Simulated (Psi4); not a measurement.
# C2H4F2 (1,1-difluoroethane) at SVWN5/6-311+G(d,p)

Aim: the energy change on altering one bond length of C2H4F2 (1,1-difluoroethane) at SVWN5/6-311+G**, from 2 runs. 

The calculation is run with Psi4 1.11.

**The experiment to reproduce.**

NIST CCCBDB quotes, for the gas: dipole moment 2.27 D.

The results are compared with them further down.

### Step 1. The molecule

C2H4F2: 8 atoms, total charge 0, spin state singlet. SMILES: `CC(F)F`. The coordinates come from a PBE0-D4/def2-TZVP relaxation.

Bond lengths: C1–C2 1.497 Å, C2–F3 1.361 Å, C2–F4 1.361 Å, C1–H5 1.091 Å, C1–H6 1.091 Å, C1–H7 1.090 Å, C2–H8 1.095 Å. Some angles: C1–C2–F3 110.3°, C1–C2–F4 110.3°, F3–C2–F4 107.0°, C1–C2–H8 114.0°, F3–C2–H8 107.5°, F4–C2–H8 107.5°, C2–C1–H5 109.4°, C2–C1–H6 109.9°, C2–C1–H7 109.9°, H5–C1–H6 109.3°.

### Step 2. Energy and gradient at SVWN5/6-311+G(d,p)

Contents of run.py:

```python
import psi4

psi4.set_memory('1600 MB')
psi4.set_num_threads(1)
psi4.set_output_file('c2h4f2.out', False)

geom = psi4.geometry("""
0 1
C      0.00623610     1.46945103     0.04403062
C     -0.09826576    -1.35720130    -0.01549575
F      1.74894153    -2.34968546     1.47228562
F      0.31785193    -2.21494799    -2.40354266
H      1.85457722     2.10118648    -0.61491688
H     -0.29706495     2.14068175     1.96871668
H     -1.45697884     2.24990792    -1.17918910
H     -1.90125345    -2.14748477     0.62266476
units bohr
symmetry c1
""")

psi4.set_options({
    'basis': '6-311+G**',
    'puream': True,
    'e_convergence': 1e-09,
    'd_convergence': 1e-08,
    'scf_type': 'pk',
    'dft_radial_points': 99,
    'dft_spherical_points': 590,
})

result, w = psi4.gradient("scf", dft_functional={"name": "SVWN5", "x_functionals": {"LDA_X": {}}, "c_functionals": {"LDA_C_VWN": {}}}, return_wfn=True)
psi4.oeprop(w, "MULLIKEN_CHARGES", "MAYER_INDICES", "WIBERG_LOWDIN_INDICES")
print('gradient / Eh bohr^-1')
print(result.np.round(6))
print(f'energy = {w.energy():.10f} Eh')
```

On the command line:

```console
$ python run.py
```

c2h4f2.out:

```text
[...]
  Running in c1 symmetry.
[...]
  Nuclear repulsion =  132.710582025811732
[...]
  Multiplicity = 1
[...]
  Nalpha       = 17
  Nbeta        = 17
[...]
    Number of basis functions: 112
[...]
   @RKS iter   1:  -276.01623613652959   -6.00094e-03   8.04780e-03 ADIIS/DIIS
[...]
   @RKS iter  12:  -276.39741713322150   -1.36424e-12   7.34609e-09 DIIS
[...]
    Orbital Energies [Eh]
    ---------------------
    Doubly Occupied:
       1A    -24.097019     2A    -24.096982     3A     -9.937877
       4A     -9.790496     5A     -1.155516     6A     -1.094988
       7A     -0.710532     8A     -0.594300     9A     -0.509850
      10A     -0.506576    11A     -0.461088    12A     -0.394065
      13A     -0.380245    14A     -0.364304    15A     -0.358173
      16A     -0.343425    17A     -0.299255
[...]
  @RKS Final Energy:  -276.39741713322150
   => Energetics <=
    Nuclear Repulsion Energy =            132.7105820258117319
    One-Electron Energy =                -646.7482431225701021
    Two-Electron Energy =                 268.8151366958734911
    DFT Exchange-Correlation Energy =     -31.1748927323365912
    Empirical Dispersion Energy =           0.0000000000000000
    VV10 Nonlocal Energy =                  0.0000000000000000
    Total Energy =                       -276.3974171332214951
[...]
 Multipole Moments:
 ------------------------------------------------------------------------------------
     Multipole            Electronic (a.u.)      Nuclear  (a.u.)        Total (a.u.)
 ------------------------------------------------------------------------------------
 L = 1.  Multiply by 2.5417464519 to convert [e a0] to [Debye]
 Dipole X            :          1.8805266           -2.4677971           -0.5872705
 Dipole Y            :         -4.9658305            5.6432636            0.6774331
 Dipole Z            :         -0.8668976            1.1074789            0.2405813
 Magnitude           :                                                    0.9282681
[...]
  -Total Gradient:
     Atom            X                  Y                   Z
    ------   -----------------  -----------------  -----------------
       1        0.000408520215     0.011733704220     0.000198680129
       2       -0.003248885700    -0.010009770134     0.000902716080
       3       -0.002421143914     0.000876373858    -0.001519587546
       4       -0.000834594225     0.000719294365     0.002737395232
       5       -0.006333563131    -0.001733172575     0.002283119737
       6        0.000993356740    -0.002219836284    -0.006263507136
       7        0.004796062004    -0.002590439322     0.004002171746
       8        0.006619513230     0.003228406380    -0.002333169596
[...]
  Mulliken Charges: (a.u.)
   Center  Symbol    Alpha    Beta     Spin     Total
       1     C     3.26131  3.26131  0.00000 -0.52262
       2     C     3.05431  3.05431  0.00000 -0.10862
       3     F     4.55085  4.55085  0.00000 -0.10169
       4     F     4.55089  4.55089  0.00000 -0.10179
       5     H     0.39268  0.39268  0.00000  0.21464
       6     H     0.39644  0.39644  0.00000  0.20713
       7     H     0.39642  0.39642  0.00000  0.20715
       8     H     0.39710  0.39710  0.00000  0.20581
   Total alpha = 17.00000, Total beta = 17.00000, Total charge =  0.00000
[...]
```

Standard output:

```text
gradient / Eh bohr^-1
[[ 0.000409  0.011734  0.000199]
 [-0.003249 -0.01001   0.000903]
 [-0.002421  0.000876 -0.00152 ]
 [-0.000835  0.000719  0.002737]
 [-0.006334 -0.001733  0.002283]
 [ 0.000993 -0.00222  -0.006264]
 [ 0.004796 -0.00259   0.004002]
 [ 0.00662   0.003228 -0.002333]]
energy = -276.3974171332 Eh
```

Run time: 23 s. Hardware: 1 thread of Intel Xeon Platinum 8488C (Sapphire Rapids), shared host; peak memory 0.63 GiB.

### Step 3. The distorted shape, same level

Contents of c2h4f2.xyz:

```xyz
8
C2H4F2
C      0.480309     0.986682    -0.145536
C      0.425009    -0.509118    -0.177036
F      1.402509    -1.034318     0.610264
F      0.645209    -0.963018    -1.440736
H      1.458409     1.320982    -0.494236
H      0.319809     1.341882     0.872964
H     -0.293991     1.399682    -0.792836
H     -1.006100    -1.136400     0.329500
```

Contents of calc.py:

```python
import psi4

psi4.set_memory(1600000000)
psi4.set_num_threads(1)
psi4.set_output_file('run.log', False)

with open('c2h4f2.xyz') as f:
    atoms = ''.join(f.readlines()[2:])
geom = psi4.geometry('0 1\n' + atoms + 'symmetry c1\nno_reorient\nno_com')

psi4.set_options({
    'basis': '6-311+G**',
    'reference': 'rks',
    'puream': True,
    'e_convergence': 1e-09,
    'd_convergence': 1e-08,
    'scf_type': 'pk',
    'dft_radial_points': 99,
    'dft_spherical_points': 590,
})

result = psi4.gradient('scf', dft_functional={"name": "SVWN5", "x_functionals": {"LDA_X": {}}, "c_functionals": {"LDA_C_VWN": {}}}, molecule=geom)
print('gradient / Eh bohr^-1')
print(result.np.round(6))
```

On the command line:

```console
$ python calc.py
```

run.log:

```text
[...]
  Running in c1 symmetry.
[...]
  Nuclear repulsion =  130.551355021501649
[...]
  Multiplicity = 1
[...]
  Nalpha       = 17
  Nbeta        = 17
[...]
    Number of basis functions: 112
[...]
   @RKS iter   1:  -275.91178084114364   -2.94820e-02   8.30316e-03 DIIS/ADIIS
[...]
   @RKS iter  13:  -276.33220318991641   -4.54747e-13   1.82697e-09 DIIS
[...]
    Orbital Energies [Eh]
    ---------------------
    Doubly Occupied:
       1A    -24.111911     2A    -24.111873     3A     -9.974508
       4A     -9.798542     5A     -1.166118     6A     -1.106436
       7A     -0.711646     8A     -0.589029     9A     -0.516733
      10A     -0.478609    11A     -0.468980    12A     -0.401208
      13A     -0.387017    14A     -0.373868    15A     -0.355273
      16A     -0.352534    17A     -0.274119
[...]
  @RKS Final Energy:  -276.33220318991641
   => Energetics <=
    Nuclear Repulsion Energy =            130.5513550215016494
    One-Electron Energy =                -642.2316744094617889
    Two-Electron Energy =                 266.3770835825041559
    DFT Exchange-Correlation Energy =     -31.0289673844604010
    Empirical Dispersion Energy =           0.0000000000000000
    VV10 Nonlocal Energy =                  0.0000000000000000
    Total Energy =                       -276.3322031899164131
[...]
 Multipole Moments:
 ------------------------------------------------------------------------------------
     Multipole            Electronic (a.u.)      Nuclear  (a.u.)        Total (a.u.)
 ------------------------------------------------------------------------------------
 L = 1.  Multiply by 2.5417464519 to convert [e a0] to [Debye]
 Dipole X            :        -46.3355526           45.9949834           -0.3405692
 Dipole Y            :         23.7929047          -23.0253566            0.7675481
 Dipole Z            :         18.0942365          -17.9416041            0.1526324
 Magnitude           :                                                    0.8534718
[...]
  -Total Gradient:
     Atom            X                  Y                   Z
    ------   -----------------  -----------------  -----------------
       1        0.009367010551     0.015465063813    -0.002977672181
       2        0.043678909649     0.022819864995    -0.015281976784
       3        0.012758991426    -0.001499966327     0.005931096476
       4        0.005814138931    -0.000853902877    -0.012908910793
       5       -0.007571504825    -0.000520355504     0.002780770531
       6        0.001039153628    -0.001916019217    -0.005870458401
       7        0.004583976419    -0.002261180663     0.003692818373
       8       -0.069694464344    -0.031236194554     0.024643025109
[...]
```

Standard output:

```text
gradient / Eh bohr^-1
[[ 0.009367  0.015465 -0.002978]
 [ 0.043679  0.02282  -0.015282]
 [ 0.012759 -0.0015    0.005931]
 [ 0.005814 -0.000854 -0.012909]
 [-0.007572 -0.00052   0.002781]
 [ 0.001039 -0.001916 -0.00587 ]
 [ 0.004584 -0.002261  0.003693]
 [-0.069694 -0.031236  0.024643]]
```

Wall time 21 s (1 thread of Intel Xeon Platinum 8488C (Sapphire Rapids), shared host); peak memory 0.64 GiB.

### Step 4. What came out

Level: SVWN5/6-311+G**.

| quantity | value |
| --- | --- |
| first shape: total energy | -276.39742 Eh |
| first shape: dipole moment | 2.36 D |
| first shape: HOMO energy | -8.14 eV |
| first shape: LUMO energy | -0.20 eV |
| first shape: HOMO–LUMO gap | 7.95 eV |
| first shape: largest force on an atom | 0.604 eV/Å |
| distorted shape: total energy | -276.33220 Eh |
| distorted shape: dipole moment | 2.17 D |
| distorted shape: HOMO energy | -7.46 eV |
| distorted shape: LUMO energy | -1.83 eV |
| distorted shape: HOMO–LUMO gap | 5.63 eV |
| distorted shape: largest force on an atom | 4.127 eV/Å |
| energy change with the C2–H8 bond stretched from 1.095 to 1.643 Å | 1.775 eV |

**Reading.** With the C2–H8 bond stretched from 1.095 to 1.643 Å the energy rises by 1.77 eV (41 kcal/mol). The first shape isn't relaxed at this level, so the change isn't measured from a minimum. The largest force (first shape) is 0.60 eV/Å: the shape isn't a stationary point for this species at this level. Mulliken charges (first shape) run from -0.52 on C1 to +0.21 on H5; in a basis this large or diffuse they mean little. The measured dipole moment is 2.27 D (NIST CCCBDB); the computed value is 0.09 D (4 %) too high.
